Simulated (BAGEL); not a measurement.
# HBS (hydrogen boron sulfide) at B3LYP/def2-TZVPPD (density fitting with cc-pvqz-jkfit)

What is the energy change on altering one bond length of HBS (hydrogen boron sulfide) at B3LYP/def2-TZVPPD (density fitting with cc-pvqz-jkfit)? 

The calculation is run with BAGEL 1.2.2.

3 further runs of the same task are left out: 3 set aside as unsound or not needed.

**The experiment to reproduce.**

From NIST CCCBDB, for the gas: dipole moment 1.3 D.

The runs below are set against these values where they give the same quantity.

### 1 The molecule

The species is HBS (3 atoms), meant as a singlet with charge 0. As SMILES, `B=S`. The shape is that of a PBE0-D4/def2-TZVP optimisation.

Bond lengths: B1–S2 1.598 Å, B1–H3 1.175 Å. Angles: S2–B1–H3 180.0°.

### 2 A single-point energy at B3LYP/def2-TZVPPD (density fitting with cc-pvqz-jkfit)

The input, dft.json:

```json
{ "bagel" : [

{
  "title" : "molecule",
  "basis" : "def2-tzvppd.json",
  "df_basis" : "cc-pvqz-jkfit",
  "angstrom" : true,
  "geometry" : [
    { "atom" : "B", "xyz" : [   -0.038660,   -0.014560,    0.134750 ] },
    { "atom" : "S", "xyz" : [    0.399170,    0.147640,   -1.393290 ] },
    { "atom" : "H", "xyz" : [   -0.360510,   -0.133080,    1.258530 ] }
  ]
},
{ "title" : "ks", "xc_func" : "b3lyp", "charge" : 0 },
{ "title" : "print", "file" : "orbitals.molden", "orbitals" : true }

]}
```

The basis set def2-TZVPPD is read from a file made from the Basis Set Exchange's data (not shown).

On the command line:

```console
$ BAGEL_NUM_THREADS=1 BAGEL dft.json > dft.out
```

Output:

```text
* using 1 threads per process

  ===============================================================
  ===============================================================

  *** Geometry ***

  { "atom" : "B", "xyz" : [     -0.073057,     -0.027514,      0.254641 ] },
  { "atom" : "S", "xyz" : [      0.754322,      0.278999,     -2.632937 ] },
  { "atom" : "H", "xyz" : [     -0.681265,     -0.251485,      2.378277 ] },

  Number of auxiliary basis functions:      305

  Since a DF basis is specified, we compute 2- and 3-index integrals:
    o Being stored without compression. Storage requirement is 0.027 GB

  Number of basis functions:      105
  Number of electrons      :       22

    * METHOD: MOLECULE                             0.09

  *** Kohn-Sham DFT ***

    * Removing 3535 points whose weight is below 1.00e-10
    * Grid points: 41183

  === Nuclear Repulsion ===
    31.8010848270

       - DIIS with orbital gradients will be used.

  === KS iteration (b3lyp / def2-tzvppd.json) ===
      0       -346.82795591          0.26935966           0.13
      1       -275.49329325          0.20473490           0.14
      2       -318.87895219          0.33390611           0.13
      3       -398.71754116          0.17321563           0.13
      4       -414.85592296          0.11118227           0.13
      5       -421.60940210          0.06694066           0.13
      6       -423.08481296          0.03713256           0.13
      7       -422.64246055          0.05424438           0.13
      8       -423.67719654          0.00699560           0.13
      9       -423.69425280          0.00101608           0.13
     10       -423.69452585          0.00030539           0.13
     11       -423.69455065          0.00010995           0.13
     12       -423.69455475          0.00001352           0.13
     13       -423.69455482          0.00000133           0.13
     14       -423.69455482          0.00000022           0.13
     15       -423.69455482          0.00000002           0.13
     16       -423.69455482          0.00000000           0.13
    * SCF iteration converged.

    * Permanent dipole moment:
           (    0.150237,     0.055633,    -0.524349) a.u.

    * METHOD: KS                                   2.41

    * METHOD: PRINT                                0.02

  ===============================================================
```

Run time: 2.7 s. Hardware: 1 thread of Arm Neoverse V2, shared host; peak memory 0.23 GiB.

### 3 The distorted shape

The input, input.json:

```json
{ "bagel" : [

{
  "title" : "molecule",
  "basis" : "def2-tzvppd.json",
  "df_basis" : "cc-pvqz-jkfit",
  "angstrom" : true,
  "geometry" : [
    { "atom" : "B", "xyz" : [       0.009618,       0.003218,      -0.033820 ] },
    { "atom" : "S", "xyz" : [       0.447448,       0.165418,      -1.561860 ] },
    { "atom" : "H", "xyz" : [      -0.360510,      -0.133080,       1.258530 ] }
  ]
},

{ "title" : "ks", "xc_func" : "b3lyp" },

{ "title" : "print", "file" : "orbitals.molden", "orbitals" : true }

]}
```

The basis set def2-TZVPPD is read from a file made from the Basis Set Exchange's data (not shown).

On the command line:

```console
$ BAGEL_NUM_THREADS=1 BAGEL input.json > input.out
```

Output:

```text
* using 1 threads per process

  ===============================================================
  ===============================================================

  *** Geometry ***

  { "atom" : "B", "xyz" : [      0.018175,      0.006081,     -0.063911 ] },
  { "atom" : "S", "xyz" : [      0.845554,      0.312595,     -2.951488 ] },
  { "atom" : "H", "xyz" : [     -0.681265,     -0.251485,      2.378277 ] },

  Number of auxiliary basis functions:      305

  Since a DF basis is specified, we compute 2- and 3-index integrals:
    o Being stored without compression. Storage requirement is 0.027 GB

  Number of basis functions:      105
  Number of electrons      :       22

    * METHOD: MOLECULE                             0.09

  *** Kohn-Sham DFT ***

    * Removing 3353 points whose weight is below 1.00e-10
    * Grid points: 41365

  === Nuclear Repulsion ===
    31.3248548101

       - DIIS with orbital gradients will be used.

  === KS iteration (b3lyp / def2-tzvppd.json) ===
      0       -346.93915606          0.26897899           0.13
      1       -275.48476502          0.20237129           0.14
      2       -319.17063509          0.33348547           0.13
      3       -398.50636966          0.17379360           0.13
      4       -414.54336190          0.11334248           0.14
      5       -421.11112744          0.07394761           0.14
      6       -422.99041063          0.03861109           0.14
      7       -422.85058168          0.04796043           0.13
      8       -423.65788032          0.00811271           0.14
      9       -423.68191466          0.00098024           0.14
     10       -423.68221033          0.00025912           0.13
     11       -423.68222586          0.00011309           0.14
     12       -423.68222996          0.00001437           0.14
     13       -423.68223003          0.00000086           0.14
     14       -423.68223003          0.00000013           0.14
     15       -423.68223003          0.00000002           0.14
     16       -423.68223003          0.00000001           0.13
     17       -423.68223003          0.00000000           0.14
    * SCF iteration converged.

    * Permanent dipole moment:
           (    0.142099,     0.052607,    -0.495958) a.u.

    * METHOD: KS                                   2.59

    * METHOD: PRINT                                0.02

  ===============================================================
```

Wall time 2.9 s (1 thread of Arm Neoverse V2, shared host); peak memory 0.23 GiB.

### 4 Results

Level: B3LYP/def2-TZVPPD (density fitting with cc-pvqz-jkfit).

| quantity | value |
| --- | --- |
| first shape: total energy | -423.69455 Eh |
| first shape: dipole moment | 1.39 D |
| first shape: HOMO energy | -8.28 eV |
| first shape: LUMO energy | -1.46 eV |
| first shape: HOMO–LUMO gap | 6.82 eV |
| distorted shape: total energy | -423.68223 Eh |
| distorted shape: dipole moment | 1.32 D |
| distorted shape: HOMO energy | -8.32 eV |
| distorted shape: LUMO energy | -1.47 eV |
| distorted shape: HOMO–LUMO gap | 6.85 eV |
| energy change with the B1–H3 bond stretched from 1.175 to 1.351 Å | 0.335 eV |

In words: With the B1–H3 bond stretched from 1.175 to 1.351 Å the energy rises by 0.34 eV (7.7 kcal/mol). The first shape isn't relaxed at this level, so the change isn't measured from a minimum. Experiment gives 1.30 D for the dipole moment (NIST CCCBDB), so the computed value is 0.09 D (7 %) too high.
